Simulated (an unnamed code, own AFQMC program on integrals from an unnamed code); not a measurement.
# SiNH (triplet): quantum Monte Carlo beside coupled cluster at distance Si1–N2 = 3.823 Å, cc-pVDZ

How near does AFQMC come to the top of the ladder for SiNH (triplet)?

Computed with the unnamed code, Gaussian basis, and an in-house AFQMC program on its integrals; all values are calculated. Level: cc-pVDZ, frozen cores.

To be run: PBE (unrestricted); r2SCAN (unrestricted); PBE0 (unrestricted); B3LYP (unrestricted); wB97M-V (unrestricted); B2PLYP (unrestricted); CCSD(T) on UHF; CCSDT(Q) on UHF; Phaseless AFQMC, CISD trial on UHF; Phaseless AFQMC, single-determinant trial on UHF; CCSD(T) on ROHF; CCSDT(Q) on ROHF; Phaseless AFQMC, CISD trial on ROHF; Phaseless AFQMC, single-determinant trial on ROHF.

4 further runs of the same task are left out: 4 that didn't finish.

## 1. The geometry

The geometry derives from a PBE0/def2-TZVP stationary point (not a proven minimum). One bond is set to the value named and the two fragments are kept rigid.

3 atoms, charge 0, spin multiplicity 3.

Atoms are counted from 1 here; the program's logs count them from 0.

Bond lengths: N2–H3 1.020 Å.

## 2. PBE (unrestricted)

File in.yaml:

```yaml
crystal:
  periodic: [false, false, false]
  atoms:
    - {symbol: Si, position_ang: [0.000000, -0.039116, 2.759377]}
    - {symbol: N, position_ang: [0.000000, -0.368880, -1.049374]}
    - {symbol: H, position_ang: [0.000000, 0.407996, -1.710004]}
basis:
  gaussian: {orbitals: cc-pVDZ}
magnetization: {spin_polarized: true, initial_magnetization: 2}
hamiltonian: {xc: {name: PBE}}
output: {orbitals: {seedname: orbitals}}
```

Started as:

```bash
$ dft run in.yaml --threads 1 --pin off --events-out ev --progress --plain --max-ram 1382MiB
```

The log of the run:

```text
Functional definition: PBE
  name "PBE"
  cite "Perdew, Burke & Ernzerhof, Phys. Rev. Lett. 77, 3865 (1996) doi:10.1103/PhysRevLett.77.3865"
  parent pbe
  parameter kappa = 0.804
  parameter beta = 0.06672455060314922
  exchange = pbe_x(kappa = kappa, mu = beta*pi^2/3)
  correlation = pbe_c(beta = beta)
367 factors; integrals over basis functions are off by at most 1.2e-3 eV
mean field evaluation 1: about -9358.9727 eV, gradient 3.7e1 eV
mean field evaluation 2: about -9090.5878 eV, gradient 8.4e1 eV
mean field evaluation 4: about -9297.3687 eV, gradient 7.0e1 eV
mean field evaluation 8: about -9370.1990 eV, gradient 1.7e0 eV
mean field evaluation 16: about -9370.2582 eV, gradient 9.3e-1 eV
mean field evaluation 32: about -9358.8720 eV, gradient 3.7e1 eV
mean field evaluation 64: about -9370.6077 eV, gradient 1.5e-3 eV
mean field evaluation 96: about -9370.4906 eV, gradient 2.8e0 eV
mean field evaluation 128: about -9370.6046 eV, gradient 5.2e-2 eV
mean field evaluation 160: about -9370.0540 eV, gradient 4.8e0 eV
mean field evaluation 192: about -9370.4859 eV, gradient 2.8e-1 eV
mean field evaluation 224: about -9370.5997 eV, gradient 1.4e-1 eV
mean field -9370.60765410 eV, -344.3634796621 hartree, gradient 1.8e-6 eV, S^2 2.901995; 15 other end points of the search recorded, 0 dependent functions left out
reference -9370.60768163 eV, -344.3634806738 hartree; 12, 10 occupied and 25, 27 virtual orbitals, 367 factors
Total energy: -9370.60768163 eV, -344.3634806738 hartree
```

Wall time 9.5 s (1 thread of Arm Neoverse V2, shared host).

From the report: ⟨S²⟩ of the determinant 2.902 (pure triplet: 2.00). The determinant is far from a pure spin state, so its energy mixes those of several spin states (harmless only where they are near-degenerate, as at dissociation).

## 3. r2SCAN (unrestricted)

in.yaml: that of step 2 with these lines changed.

```diff
@@ -9,3 +9,2 @@
 magnetization: {spin_polarized: true, initial_magnetization: 2}
-hamiltonian: {xc: {name: PBE}}
-output: {orbitals: {seedname: orbitals}}
+hamiltonian: {xc: {name: r2SCAN}}
```

Launched as before.

The log of the run, cut to the lines that bear on the results:

```text
Functional definition: r2SCAN
  name "r2SCAN"
  cite "Furness, Kaplan, Ning, Perdew & Sun, J. Phys. Chem. Lett. 11, 8208 (2020) doi:10.1021/acs.jpclett.0c02405"
  cite "Furness, Kaplan, Ning, Perdew & Sun, J. Phys. Chem. Lett. 11, 9248 (2020) doi:10.1021/acs.jpclett.0c03077"
  parent r2scan
[...]
367 factors; integrals over basis functions are off by at most 1.2e-3 eV
[...]
mean field -9375.02019012 eV, -344.5256373701 hartree, gradient 5.5e-6 eV, S^2 2.987037; 16 other end points of the search recorded, 0 dependent functions left out
reference -9375.02019969 eV, -344.5256377218 hartree; 12, 10 occupied and 25, 27 virtual orbitals, 367 factors
Total energy: -9375.02019969 eV, -344.5256377218 hartree
```

Wall time 24 s (1 thread of Arm Neoverse V2, shared host).

From the report: ⟨S²⟩ of the determinant 2.987 (pure triplet: 2.00). The determinant is far from a pure spin state, so its energy mixes those of several spin states (harmless only where they are near-degenerate, as at dissociation).

## 4. PBE0 (unrestricted)

in.yaml: that of step 3 with these lines changed.

```diff
@@ -9,2 +9,3 @@
 magnetization: {spin_polarized: true, initial_magnetization: 2}
-hamiltonian: {xc: {name: r2SCAN}}
+hamiltonian: {xc: {name: PBE0}}
+output: {orbitals: {seedname: orbitals}}
```

Launched as before.

The log of the run, cut to the lines that bear on the results:

```text
Functional definition: PBE0
  name "PBE0"
  cite "Adamo & Barone, J. Chem. Phys. 110, 6158 (1999) doi:10.1063/1.478522"
  cite "Perdew, Burke & Ernzerhof, Phys. Rev. Lett. 77, 3865 (1996) doi:10.1103/PhysRevLett.77.3865"
  parent pbe
[...]
367 factors; integrals over basis functions are off by at most 1.2e-3 eV
[...]
mean field -9371.60710461 eV, -344.4002087908 hartree, gradient 3.4e-6 eV, S^2 2.996346; 14 other end points of the search recorded, 0 dependent functions left out
reference -9371.60712448 eV, -344.4002095211 hartree; 12, 10 occupied and 25, 27 virtual orbitals, 367 factors
Total energy: -9371.60712448 eV, -344.4002095211 hartree
```

It took 10 s on 1 thread of Arm Neoverse V2, shared host.

From the report: ⟨S²⟩ of the determinant 2.996 (pure triplet: 2.00). The determinant is far from a pure spin state, so its energy mixes those of several spin states (harmless only where they are near-degenerate, as at dissociation).

## 5. B3LYP (unrestricted)

in.yaml: that of step 4 with these lines changed.

```diff
@@ -9,3 +9,2 @@
 magnetization: {spin_polarized: true, initial_magnetization: 2}
-hamiltonian: {xc: {name: PBE0}}
-output: {orbitals: {seedname: orbitals}}
+hamiltonian: {xc: {name: B3LYP}}
```

Same command.

The log of the run, cut to the lines that bear on the results:

```text
Functional definition: B3LYP
  name "B3LYP"
  cite "Stephens, Devlin, Chabalowski & Frisch, J. Phys. Chem. 98, 11623 (1994) doi:10.1021/j100096a001"
  cite "Becke, Phys. Rev. A 38, 3098 (1988) doi:10.1103/PhysRevA.38.3098"
  cite "Lee, Yang & Parr, Phys. Rev. B 37, 785 (1988) doi:10.1103/PhysRevB.37.785"
  cite "Vosko, Wilk & Nusair, Can. J. Phys. 58, 1200 (1980) doi:10.1139/p80-159"
[...]
367 factors; integrals over basis functions are off by at most 1.2e-3 eV
[...]
mean field -9377.22857701 eV, -344.6067940914 hartree, gradient 2.3e-6 eV, S^2 2.968618; 16 other end points of the search recorded, 0 dependent functions left out
reference -9377.22876300 eV, -344.6068009263 hartree; 12, 10 occupied and 25, 27 virtual orbitals, 367 factors
Total energy: -9377.22876300 eV, -344.6068009263 hartree
```

Wall time 11 s (1 thread of Arm Neoverse V2, shared host).

From the report: ⟨S²⟩ of the determinant 2.969 (pure triplet: 2.00). The determinant is far from a pure spin state, so its energy mixes those of several spin states (harmless only where they are near-degenerate, as at dissociation).

## 6. wB97M-V (unrestricted)

in.yaml: that of step 5 with these lines changed.

```diff
@@ -9,2 +9,3 @@
 magnetization: {spin_polarized: true, initial_magnetization: 2}
-hamiltonian: {xc: {name: B3LYP}}
+hamiltonian: {xc: {name: wB97M-V}}
+output: {orbitals: {seedname: orbitals}}
```

The command is unchanged.

The log of the run, cut to the lines that bear on the results:

```text
Functional definition: wB97M-V
  name "wB97M-V"
  cite "Mardirossian & Head-Gordon, J. Chem. Phys. 144, 214110 (2016) doi:10.1063/1.4952647"
  cite "Becke, J. Chem. Phys. 107, 8554 (1997) doi:10.1063/1.475007"
  cite "Vydrov & Van Voorhis, J. Chem. Phys. 133, 244103 (2010) doi:10.1063/1.3521275"
  # Of w^i u^j: cxij and so on, Table III.
[...]
  gx(w, u) = 1 - cx + cx01*u + cx10*w
  gss(w, u) = css00 + css04*u^4 + css10*w + css20*w^2 + css43*w^4*u^3
  gos(w, u) = cos00 + cos10*w + (cos20 + cos21*u)*w^2 + (cos60 + cos61*u)*w^6
[...]
      + integral(e_c_pw_mod_opposite_spin*gos(b97_w_opposite, b97_u_opposite)) + vv10(b, c)
367 factors; integrals over basis functions are off by at most 1.2e-3 eV
113 factors; integrals over basis functions are off by at most 1.1e-5 eV
[...]
mean field -9375.37858126 eV, -344.5388080013 hartree, gradient 4.0e-6 eV, S^2 2.994368; 13 other end points of the search recorded, 0 dependent functions left out
reference -9375.37861185 eV, -344.5388091255 hartree; 12, 10 occupied and 25, 27 virtual orbitals, 367 factors
Total energy: -9375.37861185 eV, -344.5388091255 hartree
```

Wall time 43 s (1 thread of Arm Neoverse V2, shared host).

From the report: ⟨S²⟩ of the determinant 2.994 (pure triplet: 2.00). The determinant is far from a pure spin state, so its energy mixes those of several spin states (harmless only where they are near-degenerate, as at dissociation).

## 7. B2PLYP (unrestricted)

in.yaml: that of step 6 with these lines changed.

```diff
@@ -9,3 +9,3 @@
 magnetization: {spin_polarized: true, initial_magnetization: 2}
-hamiltonian: {xc: {name: wB97M-V}}
-output: {orbitals: {seedname: orbitals}}
+hamiltonian: {xc: {name: B2PLYP}}
+correlation: {electrons: outside_noble_gas}
```

Launched as before.

The log of the run, cut to the lines that bear on the results:

```text
Functional definition: B2PLYP
  name "B2PLYP"
  cite "Grimme, J. Chem. Phys. 124, 034108 (2006) doi:10.1063/1.2148954"
  cite "Becke, Phys. Rev. A 38, 3098 (1988) doi:10.1103/PhysRevA.38.3098"
  cite "Lee, Yang & Parr, Phys. Rev. B 37, 785 (1988) doi:10.1103/PhysRevB.37.785"
[...]
367 factors; integrals over basis functions are off by at most 1.2e-3 eV
[...]
mean field -9370.60836448 eV, -344.3635057683 hartree, gradient 1.1e-9 eV, S^2 3.016670; 16 other end points of the search recorded, 0 dependent functions left out
6 core orbitals not correlated: weight in the atoms' cores, before any rotation towards them, 1.000 or more for the frozen orbitals, at most 0.000 for the correlated occupied ones
reference -9370.60848050 eV, -344.3635100319 hartree; 6, 4 occupied and 25, 27 virtual orbitals, 367 factors
second order -4.84867468 eV of doubles, -0.00000000 eV of singles
Total energy: -9371.91762267 eV, -344.4116201191 hartree
```

Run time: 15 s. Hardware: 1 thread of Arm Neoverse V2, shared host.

From the report: ⟨S²⟩ of the determinant 3.017 (pure triplet: 2.00). The determinant is far from a pure spin state, so its energy mixes those of several spin states (harmless only where they are near-degenerate, as at dissociation).

## 8. CCSD(T) on UHF

in.yaml: that of step 7 with these lines changed.

```diff
@@ -9,3 +9,2 @@
 magnetization: {spin_polarized: true, initial_magnetization: 2}
-hamiltonian: {xc: {name: B2PLYP}}
-correlation: {electrons: outside_noble_gas}
+correlation: {method: ccsd_t, electrons: outside_noble_gas, hamiltonian_folder: ham}
```

Same command.

The log of the run, cut to the lines that bear on the results:

```text
Functional definition: HF
  name "HF"
  cite "Fock, Z. Phys. 61, 126 (1930) doi:10.1007/BF01340294"
  parent pbe
[...]
367 factors; integrals over basis functions are off by at most 1.2e-3 eV
[...]
mean field -9355.44094551 eV, -343.8061134018 hartree, gradient 1.8e-6 eV, S^2 3.043255; 37 other end points of the search recorded, 0 dependent functions left out
determinant -9355.44094551 eV, -343.8061134018 hartree, with singles and doubles -9360.50914523 eV, -343.9923663061 hartree
determinant -9355.43779558 eV, -343.8059976441 hartree, with singles and doubles -9360.50584348 eV, -343.9922449692 hartree
determinant -9355.35756254 eV, -343.8030491343 hartree, with singles and doubles -9360.43761867 eV, -343.9897377537 hartree
determinant -9355.34285426 eV, -343.8025086150 hartree, with singles and doubles -9360.42605943 eV, -343.9893129595 hartree
[...]
determinant -9354.77669728 eV, -343.7817027298 hartree, with singles and doubles -9360.20734104 eV, -343.9812752067 hartree
determinant -9354.77390125 eV, -343.7815999774 hartree, with singles and doubles -9360.20474200 eV, -343.9811796939 hartree
determinant -9353.87530071 eV, -343.7485770168 hartree, with singles and doubles -9359.61047683 eV, -343.9593408518 hartree
6 core orbitals not correlated: weight in the atoms' cores, before any rotation towards them, 1.000 or more for the frozen orbitals, at most 0.000 for the correlated occupied ones
reference -9355.44094551 eV, -343.8061134018 hartree; 6, 4 occupied and 25, 27 virtual orbitals, 367 factors
second order -3.89707801 eV of doubles, -0.00000000 eV of singles
cycle   1  -5.08801392 eV  change   -2.4e-6 eV  update   4.6e-6
perturbative correction -0.15152923 eV, -0.0055685965 hartree
WARN: the results are in doubt because among natural orbitals the method converges to other amplitudes
Total energy: -9360.68048866 eV, -343.9986630611 hartree
In doubt: among natural orbitals the method converges to other amplitudes
```

Wall time 15 s (1 thread of Arm Neoverse V2, shared host).

From the report: ⟨S²⟩ of the determinant 3.043 (pure triplet: 2.00); correlation -5.2395 eV; T1 0.012; largest double amplitude 0.30. The determinant is far from a pure spin state, so its energy mixes those of several spin states (harmless only where they are near-degenerate, as at dissociation). The program marks this result as in doubt; its last lines say why.

This run also writes the integrals to the folder ham.

## 9. CCSDT(Q) on UHF

in.yaml: that of step 8 with these lines changed.

```diff
@@ -9,2 +9,2 @@
 magnetization: {spin_polarized: true, initial_magnetization: 2}
-correlation: {method: ccsd_t, electrons: outside_noble_gas, hamiltonian_folder: ham}
+correlation: {method: ccsdt_q, electrons: outside_noble_gas}
```

The command is unchanged.

The log of the run, cut to the lines that bear on the results:

```text
Functional definition: HF
  name "HF"
  cite "Fock, Z. Phys. 61, 126 (1930) doi:10.1007/BF01340294"
  parent pbe
[...]
644 factors; integrals over basis functions are off by at most 1.5e-7 eV
[...]
mean field -9355.44098016 eV, -343.8061146753 hartree, gradient 1.8e-6 eV, S^2 3.043255; 37 other end points of the search recorded, 0 dependent functions left out
determinant -9355.44098016 eV, -343.8061146753 hartree, with singles and doubles -9360.50917983 eV, -343.9923675779 hartree
determinant -9355.43782590 eV, -343.8059987582 hartree, with singles and doubles -9360.50587302 eV, -343.9922460547 hartree
determinant -9355.35761288 eV, -343.8030509841 hartree, with singles and doubles -9360.43766769 eV, -343.9897395551 hartree
determinant -9355.34290295 eV, -343.8025104041 hartree, with singles and doubles -9360.42610506 eV, -343.9893146363 hartree
[...]
determinant -9354.77395835 eV, -343.7816020757 hartree, with singles and doubles -9360.20478184 eV, -343.9811811580 hartree
determinant -9353.87536569 eV, -343.7485794046 hartree, with singles and doubles -9359.61053972 eV, -343.9593431628 hartree
6 core orbitals not correlated: weight in the atoms' cores, before any rotation towards them, 1.000 or more for the frozen orbitals, at most 0.000 for the correlated occupied ones
reference -9355.44098016 eV, -343.8061146753 hartree; 6, 4 occupied and 25, 27 virtual orbitals, 644 factors
second order -3.89708857 eV of doubles, -0.00000000 eV of singles
cycle   1  -4.63593973 eV  change   -7.4e-1 eV  update   7.3e-2
[...]
cycle  25  -5.50288875 eV  change   -2.6e-7 eV  update   8.2e-7
perturbative correction -0.03522327 eV, -0.0012944314 hartree
WARN: the results are in doubt because among natural orbitals the method converges to other amplitudes
Total energy: -9360.97909218 eV, -344.0096365381 hartree
In doubt: among natural orbitals the method converges to other amplitudes
```

Wall time 50 s (1 thread of Arm Neoverse V2, shared host); peak memory 0.28 GiB.

From the report: ⟨S²⟩ of the determinant 3.043 (pure triplet: 2.00); correlation -5.5381 eV; T1 0.014; largest double amplitude 0.88. The determinant is far from a pure spin state, so its energy mixes those of several spin states (harmless only where they are near-degenerate, as at dissociation). The program marks this result as in doubt; its last lines say why.

## 10. Phaseless AFQMC, CISD trial on UHF

It reads the integrals that the CCSD(T) run on this determinant wrote.

Started as:

```bash
$ afqmc ham --method phaseless --trial cisd --walkers 60 --populations 1 --least-time 40 --time-step 0.005 --steps-per-block 50 --equilibration-blocks 40 --max-blocks 300 --target-error 0.00076 --factor-cut 1e-05 --start spin_pure --seed 5698 --release-times 0.24,0.51,0.99,1.62,2.4 --release-step 0.03 --release-every 4 --taylor-order 6
```

The log of the run:

```text
orbitals 31  electrons 6 4  factors 196 of 367
reference energy -343.80611340 Eh
CCSD correlation -0.18697976 Eh in 27 cycles, weight of the determinant in the CISD state 0.8302
energy of the start -343.990273 Eh
 block  time / (1/Eh)  mean weight  energy / Eh
     1     0.250  1.0005  -343.989475
     2     0.500  1.0007  -343.990292
     3     0.750  0.9999  -343.992591
     4     1.000  0.9986  -343.993709
     5     1.250  1.0010  -343.995270
     6     1.500  0.9994  -343.995894
     7     1.750  1.0005  -343.999861
     8     2.000  1.0000  -343.997664
     9     2.250  1.0005  -343.999891
    10     2.500  1.0005  -343.996917
    11     2.750  1.0021  -343.999064
    16     4.000  0.9985  -343.997077
    21     5.250  1.0005  -343.997956
    26     6.500  1.0014  -344.001579
    31     7.750  0.9990  -343.996282
    36     9.000  0.9988  -344.006768
    41    10.250  0.9999  -344.006745
    46    11.500  1.0004  -343.997715
    51    12.750  0.9995  -344.003210
    56    14.000  0.9999  -344.004085
    61    15.250  1.0000  -344.002185
    66    16.500  0.9985  -344.000312
    71    17.750  1.0001  -343.996950
    76    19.000  1.0000  -344.007169
    81    20.250  0.9995  -343.998578
    86    21.500  1.0010  -344.003899
    91    22.750  0.9998  -344.000571
    96    24.000  0.9992  -344.004960
   101    25.250  1.0006  -343.997656
   106    26.500  0.9996  -343.998887
   111    27.750  1.0010  -344.001007
   116    29.000  1.0007  -343.997910
   121    30.250  1.0002  -343.993236
   126    31.500  1.0021  -343.999482
   131    32.750  1.0000  -343.998413
   136    34.000  0.9993  -343.992920
   141    35.250  0.9990  -343.993884
   146    36.500  1.0011  -344.001303
   151    37.750  0.9994  -343.996124
   156    39.000  0.9996  -343.988910
   161    40.250  1.0021  -343.993738
   166    41.500  1.0005  -343.989585
   171    42.750  1.0007  -343.999657
   176    44.000  0.9995  -343.996097
   181    45.250  1.0005  -343.999244
   186    46.500  1.0024  -343.998122
   191    47.750  1.0002  -343.995033
   196    49.000  0.9996  -343.996282
blocks merged  error / Eh  count
     1  0.000369  160
     2  0.000463  80
     4  0.000563  40
     8  0.000715  20
    16  0.000830  10
released: time / (1/Eh)  energy / Eh  error  mean overlap
  0.24  -343.998352  0.000713  1.0088
  0.51  -343.998944  0.000682  0.9895
  0.99  -343.999346  0.000636  0.9797
  1.62  -343.999735  0.000995  0.9960
  2.40  -343.999414  0.001116  1.0245
energy -343.998018 +/- 0.000715 Eh
```

Energy -9360.6629 ± 0.0195 eV. The run doesn't count as converged. Caveats: constraint bias not in the error; error not settled; halves of the run differ; other amplitudes.

## 11. Phaseless AFQMC, single-determinant trial on UHF

It reads the integrals that the CCSD(T) run on this determinant wrote.

Started as:

```bash
$ afqmc ham --method phaseless --trial hf --walkers 120 --populations 1 --least-time 40 --time-step 0.005 --steps-per-block 20 --equilibration-blocks 160 --max-blocks 600 --target-error 0.00228 --factor-cut 1e-05 --start spin_pure --seed 7428 --taylor-order 6
```

The log of the run:

```text
orbitals 31  electrons 6 4  factors 196 of 367
reference energy -343.80611340 Eh
CCSD correlation -0.18697976 Eh in 27 cycles, weight of the determinant in the CISD state 0.8302
energy of the start -343.807236 Eh
 block  time / (1/Eh)  mean weight  energy / Eh
     1     0.100  1.0010  -343.848238
     2     0.200  1.0017  -343.879546
     3     0.300  1.0013  -343.896094
     4     0.400  0.9997  -343.921540
     5     0.500  1.0022  -343.936227
     6     0.600  1.0004  -343.946052
     7     0.700  0.9997  -343.954477
     8     0.800  1.0008  -343.955038
     9     0.900  0.9996  -343.966882
    10     1.000  1.0015  -343.980443
    15     1.500  0.9990  -343.975534
    29     2.900  0.9965  -344.005307
    43     4.300  0.9997  -343.985557
    57     5.700  1.0012  -343.985639
    71     7.100  0.9992  -343.986553
    85     8.500  0.9997  -343.985275
    99     9.900  1.0005  -344.004575
   113    11.300  1.0006  -344.014744
   127    12.700  1.0000  -343.990125
   141    14.100  0.9984  -343.974678
   155    15.500  1.0004  -343.982899
   169    16.900  1.0003  -343.994580
   183    18.300  0.9983  -343.992131
   197    19.700  0.9965  -343.996184
   211    21.100  0.9999  -343.993822
   225    22.500  1.0000  -343.982629
   239    23.900  0.9998  -343.981267
   253    25.300  0.9990  -343.986693
   267    26.700  0.9995  -343.999400
   281    28.100  0.9992  -343.970512
   295    29.500  1.0007  -343.977722
   309    30.900  1.0000  -343.982687
   323    32.300  1.0003  -343.991245
   337    33.700  1.0020  -343.957022
   351    35.100  0.9997  -343.989449
   365    36.500  0.9984  -343.976389
   379    37.900  1.0010  -344.001866
   393    39.300  1.0018  -344.012901
   407    40.700  1.0030  -344.003078
   421    42.100  0.9993  -343.979011
   435    43.500  1.0005  -343.985494
   449    44.900  0.9996  -344.002518
   463    46.300  1.0003  -343.992558
   477    47.700  0.9982  -343.970410
   491    49.100  1.0014  -343.968870
   505    50.500  1.0011  -343.988529
   519    51.900  1.0002  -343.980677
   533    53.300  1.0009  -343.993501
   547    54.700  0.9966  -343.981042
blocks merged  error / Eh  count
     1  0.000660  400
     2  0.000875  200
     4  0.001143  100
     8  0.001427  50
    16  0.001794  25
    32  0.002342  12
energy -343.986892 +/- 0.001794 Eh
```

Energy -9360.3602 ± 0.0488 eV. The run doesn't count as converged. Caveats: constraint bias not in the error; error not settled; other amplitudes. The error still grows with block length (0.0388 to 0.0637 eV), so the bar may be too small.

(Continued in part 2 of 2.)
